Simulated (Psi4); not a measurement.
# BLYP/def2-SVP run of C3H3NO (isoxazole)

What is the energy change on altering one bond length of C3H3NO (isoxazole) at BLYP/def2-SVP? 

The calculation is run with Psi4 1.11.

**Experimental background.**

From NIST CCCBDB, for the gas: dipole moment 2.9 D.

How close the calculation comes is told below.

**1. The system as given**

C3H3NO has 8 atoms, charge 0, and is taken as a singlet. As SMILES, `c1cnoc1`. The shape is that of a PBE0-D4/def2-TZVP optimisation.

Bond lengths: C1–C2 1.416 Å, C2–N3 1.302 Å, N3–O4 1.373 Å, C1–C5 1.352 Å, O4–C5 1.333 Å, C1–H6 1.076 Å, C2–H7 1.080 Å, C5–H8 1.079 Å. Some angles: C1–C2–N3 112.0°, C2–C1–C5 102.7°, C2–N3–O4 105.7°, N3–O4–C5 109.2°, C1–C5–O4 110.4°, C1–C2–H7 129.0°, N3–C2–H7 119.0°, C2–C1–H6 128.9°, C5–C1–H6 128.4°, C1–C5–H8 133.5°.

**2. Energy and forces at BLYP/def2-SVP**

Input file input.json:

```json
{
  "schema_name": "qcschema_input",
  "schema_version": 1,
  "molecule": {
    "schema_name": "qcschema_molecule",
    "schema_version": 2,
    "symbols": ["C", "C", "N", "O", "C", "H", "H", "H"],
    "geometry": [-0.84765555, 0.61212009, 1.04035092, 1.75818229, 0.00801244, 1.06848895, 2.49398495, -1.00476738, -1.05034757, 0.38134673, -1.10057649, -2.55190506, -1.57508672, -0.13929171, -1.29075853, -1.97797633, 1.45869849, 2.50422727, 3.12273463, 0.27750628, 2.56277098, -3.35552999, -0.11172061, -2.28282695],
    "molecular_charge": 0,
    "molecular_multiplicity": 1,
    "fix_symmetry": "c1"
  },
  "driver": "gradient",
  "model": {
    "method": "blyp",
    "basis": "def2-SVP"
  },
  "keywords": {
    "puream": true,
    "e_convergence": 1e-09,
    "d_convergence": 1e-08,
    "scf_type": "pk",
    "dft_radial_points": 99,
    "dft_spherical_points": 590,
    "scf_properties": ["LOWDIN_CHARGES", "WIBERG_LOWDIN_INDICES", "MAYER_INDICES"]
  }
}
```

Launch:

```
psi4 --qcschema input.json -n 1 --memory 2200MB
```

stdout:

```text
[...]
  Running in c1 symmetry.
[...]
  Nuclear repulsion =  163.234937957522419
[...]
  Multiplicity = 1
[...]
  Nalpha       = 18
  Nbeta        = 18
[...]
    Number of basis functions: 85
[...]
   @RKS iter   1:  -245.45038988320988    1.81935e-01   8.93374e-03 DIIS/ADIIS
[...]
   @RKS iter  13:  -245.78270595064265   -6.25278e-13   1.51087e-09 DIIS
[...]
    Orbital Energies [Eh]
    ---------------------
    Doubly Occupied:
       1A    -18.871174     2A    -14.056485     3A     -9.988848
       4A     -9.957134     5A     -9.936631     6A     -1.050669
       7A     -0.779333     8A     -0.714874     9A     -0.567586
      10A     -0.525638    11A     -0.486971    12A     -0.421751
      13A     -0.405515    14A     -0.371890    15A     -0.339799
      16A     -0.266254    17A     -0.249026    18A     -0.236673
[...]
  @RKS Final Energy:  -245.78270595064265
   => Energetics <=
    Nuclear Repulsion Energy =            163.2349379575224191
    One-Electron Energy =                -656.0146133656720622
    Two-Electron Energy =                 279.7758085052462320
    DFT Exchange-Correlation Energy =     -32.7788390477392753
    Empirical Dispersion Energy =           0.0000000000000000
    VV10 Nonlocal Energy =                  0.0000000000000000
    Total Energy =                       -245.7827059506426508
[...]
 Multipole Moments:
 ------------------------------------------------------------------------------------
     Multipole            Electronic (a.u.)      Nuclear  (a.u.)        Total (a.u.)
 ------------------------------------------------------------------------------------
 L = 1.  Multiply by 2.5417464519 to convert [e a0] to [Debye]
 Dipole X            :          0.9795007           -1.7646053           -0.7851045
 Dipole Y            :         -0.9169391            1.3282206            0.4112815
 Dipole Z            :         -1.7315191            2.3020241            0.5705050
 Magnitude           :                                                    1.0540481
[...]
  -Total Gradient:
     Atom            X                  Y                   Z
    ------   -----------------  -----------------  -----------------
       1        0.002106709247    -0.006209039127    -0.014429452988
       2       -0.000975531812    -0.005973976534    -0.015670506891
       3       -0.027454576337     0.011057186875     0.011554178022
       4        0.000305466566     0.009262532408     0.023566479866
       5        0.016718757702    -0.001087227638     0.007237219150
       6        0.006577295387    -0.005067353829    -0.008875881318
       7       -0.007832327561    -0.001822992719    -0.009269853653
       8        0.010558769641    -0.000159945381     0.005888468758
[...]
```

The result, in JSON:

```text
{
 "driver": "gradient",
 "model": {
  "method": "blyp",
  "basis": "def2-SVP"
 },
 "success": true,
 "return_result": [0.0021067092474539653, -0.006209039126783708, -0.014429452988165253, -0.0009755318123200948, -0.0059739765339967, -0.01567050689074162, -0.027454576336816083, 0.011057186875285008, 0.011554178021989825, 0.00030546656643239134, 0.009262532408303104, 0.02356647986560334, 0.016718757701964265, -0.001087227638018308, 0.007237219149576922, 0.006577295386778453, -0.005067353828583754, -0.00887588131796127, -0.0078323275610937, -0.0018229927194983106, -0.009269853653420729, 0.0105587696408172, -0.00015994538095614585, 0.005888468757669962],
 "properties": {
  "calcinfo_nbasis": 85,
  "calcinfo_nmo": 85,
  "calcinfo_nalpha": 18,
  "calcinfo_nbeta": 18,
  "calcinfo_natom": 8,
  "nuclear_repulsion_energy": 163.23493795752242,
  "return_energy": -245.78270595064265,
  "return_gradient": [0.0021067092474539653, -0.006209039126783708, -0.014429452988165253, -0.0009755318123200948, -0.0059739765339967, -0.01567050689074162, -0.027454576336816083, 0.011057186875285008, 0.011554178021989825, 0.00030546656643239134, 0.009262532408303104, 0.02356647986560334, 0.016718757701964265, -0.001087227638018308, 0.007237219149576922, 0.006577295386778453, -0.005067353828583754, -0.00887588131796127, -0.0078323275610937, -0.0018229927194983106, -0.009269853653420729, 0.0105587696408172, -0.00015994538095614585, 0.005888468757669962],
  "scf_one_electron_energy": -656.0146133656721,
  "scf_two_electron_energy": 279.77580850524623,
  "scf_xc_energy": -32.778839047739275,
  "scf_dipole_moment": [-0.7851045474702935, 0.4112814553738293, 0.570504957108845],
  "scf_total_energy": -245.78270595064265,
  "scf_total_gradient": [0.0021067092474539653, -0.006209039126783708, -0.014429452988165253, -0.0009755318123200948, -0.0059739765339967, -0.01567050689074162, -0.027454576336816083, 0.011057186875285008, 0.011554178021989825, 0.00030546656643239134, 0.009262532408303104, 0.02356647986560334, 0.016718757701964265, -0.001087227638018308, 0.007237219149576922, 0.006577295386778453, -0.005067353828583754, -0.00887588131796127, -0.0078323275610937, -0.0018229927194983106, -0.009269853653420729, 0.0105587696408172, -0.00015994538095614585, 0.005888468757669962],
  "scf_iterations": 13
 }
}
```

Run time: 25 s. Hardware: 1 thread of Intel Xeon Platinum 8259CL at 2.50GHz (Skylake/Cascade Lake), shared host; peak memory 1.3 GiB.

**3. The distorted shape: the energy at BLYP/def2-SVP**

Input file job.inp:

```
memory 2200 mb

molecule molecule1 {
  0 1
  C
  C 1 R2
  N 2 R3 1 A3
  O 3 R4 2 A4 1 D4
  C 4 R5 3 A5 2 D5
  H 1 R6 5 A6 4 D6
  H 2 R7 3 A7 4 D7
  H 5 R8 4 A8 3 D8

  R2 = 1.415599
  R3 = 1.302313
  A3 = 112.0318
  R4 = 1.372508
  A4 = 105.67061
  D4 = -0.0
  R5 = 1.332664
  A5 = 109.19404
  D5 = -0.00106
  R6 = 1.076359
  A6 = 128.37659
  D6 = 179.9989
  R7 = 1.9445
  A7 = 118.99135
  D7 = 179.99824
  R8 = 1.078657
  A8 = 116.10387
  D8 = 179.99825
  units angstrom
  symmetry c1
  no_reorient
  no_com
}

set basis def2-SVP
set reference rks
set puream true
set e_convergence 1e-09
set d_convergence 1e-08
set scf_type pk
set dft_radial_points 99
set dft_spherical_points 590

energy_value, wavefunction = energy('blyp', return_wfn=True)
print_variables()
```

Launch:

```
psi4 job.inp job.out -n 1
```

job.out:

```text
[...]
  Running in c1 symmetry.
[...]
  Nuclear repulsion =  160.535865169722399
[...]
  Multiplicity = 1
[...]
  Nalpha       = 18
  Nbeta        = 18
[...]
    Number of basis functions: 85
[...]
   @RKS iter   1:  -245.19071445577100    2.74351e-01   9.82067e-03 ADIIS/DIIS
[...]
   @RKS iter  14:  -245.65948260999591   -1.42109e-12   2.07742e-09 DIIS
[...]
    Orbital Energies [Eh]
    ---------------------
    Doubly Occupied:
       1A    -18.882783     2A    -14.066343     3A     -9.998348
       4A     -9.997812     5A     -9.948954     6A     -1.061340
       7A     -0.785790     8A     -0.724218     9A     -0.570532
      10A     -0.520330    11A     -0.476552    12A     -0.430433
      13A     -0.405047    14A     -0.355032    15A     -0.292029
      16A     -0.273233    17A     -0.254313    18A     -0.244429
[...]
  @RKS Final Energy:  -245.65948260999591
   => Energetics <=
    Nuclear Repulsion Energy =            160.5358651697223991
    One-Electron Energy =                -650.3639547485070125
    Two-Electron Energy =                 276.7764367918452990
    DFT Exchange-Correlation Energy =     -32.6078298230565977
    Empirical Dispersion Energy =           0.0000000000000000
    VV10 Nonlocal Energy =                  0.0000000000000000
    Total Energy =                       -245.6594826099959050
[...]
 Multipole Moments:
 ------------------------------------------------------------------------------------
     Multipole            Electronic (a.u.)      Nuclear  (a.u.)        Total (a.u.)
 ------------------------------------------------------------------------------------
 L = 1.  Multiply by 2.5417464519 to convert [e a0] to [Debye]
 Dipole X            :          0.0000232           -0.0000260           -0.0000028
 Dipole Y            :         -2.6497711            3.0919325            0.4421614
 Dipole Z            :          0.5130265           -1.5073890           -0.9943624
 Magnitude           :                                                    1.0882387
[...]
```

Wall time 19 s (1 thread of Intel Xeon Platinum 8259CL at 2.50GHz (Skylake/Cascade Lake), shared host); peak memory 1.2 GiB.

**4. Results**

At BLYP/def2-SVP:

| quantity | value |
| --- | --- |
| first shape: total energy | -245.78271 Eh |
| first shape: dipole moment | 2.68 D |
| first shape: HOMO energy | -6.44 eV |
| first shape: LUMO energy | -1.13 eV |
| first shape: HOMO–LUMO gap | 5.31 eV |
| first shape: largest force on an atom | 1.634 eV/Å |
| distorted shape: total energy | -245.65948 Eh |
| distorted shape: dipole moment | 2.77 D |
| distorted shape: HOMO energy | -6.65 eV |
| distorted shape: LUMO energy | -3.39 eV |
| distorted shape: HOMO–LUMO gap | 3.26 eV |
| energy change with the C2–H7 bond stretched from 1.080 to 1.944 Å | 3.353 eV |

In words: One bond (distorted shape) is far stretched, which a spin-restricted single reference describes badly; a broken-symmetry solution may lie lower. With the C2–H7 bond stretched from 1.080 to 1.944 Å the energy rises by 3.35 eV (324 kJ/mol). The first shape isn't relaxed at this level, so the change isn't measured from a minimum. A restricted reference can't describe the breaking bond well at this length. The largest force (first shape) is 1.63 eV/Å: the shape isn't a stationary point for this species at this level. The measured dipole moment is 2.90 D (NIST CCCBDB); the computed value is 0.22 D (8 %) too low.
